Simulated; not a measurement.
Chalcopyrite CdSnP2 was calculated with r²SCAN (plane waves, PAW).

Settings: plane-wave cutoff 560 eV, 8×8×8 k mesh, Fermi–Dirac smearing 0.01 eV, scalar-relativistic PAW data made under PBE.

Shape and atoms are relaxed at each volume.

The direct gap at Γ against volume; x = 100 ln(V/25.519 Å³). One gap is withheld.

```tsv
V (Å³/atom)	x	gap (eV)
24.498	-4.08	0.982
25.008	-2.02	0.881
25.519	0.00	0.782
26.029	1.98	0.686
26.539	3.92	?
```

Problem. Fit a straight line to the rows shown, give the volume deformation potential and predict the withheld gap.

Solution. Means of the 4 rows: x̄ = -1.030, ȳ = 0.8327 eV. Σ(x − x̄)(y − ȳ) = -0.9970 and Σ(x − x̄)² = 20.404, so the slope is -0.0489 eV per unit of x, and dE_g/d ln V = -4.9 eV. At x = 3.92: 0.8327 + (-0.0489) × (3.92 − (-1.030)) = 0.591 eV. The run gives 0.592 eV, 0.001 eV above the line.

Measured, for comparison: band gap 1.17 eV (temperature not stated, not corrected to a static lattice, direct or pseudo-direct at Γ; as tabulated in Ghosh et al. (2024), arXiv:2401.16805).

Spin–orbit coupling is not included.

Note: the relaxation could not lower the start's symmetry, so the cell can be a saddle point above a distorted one.
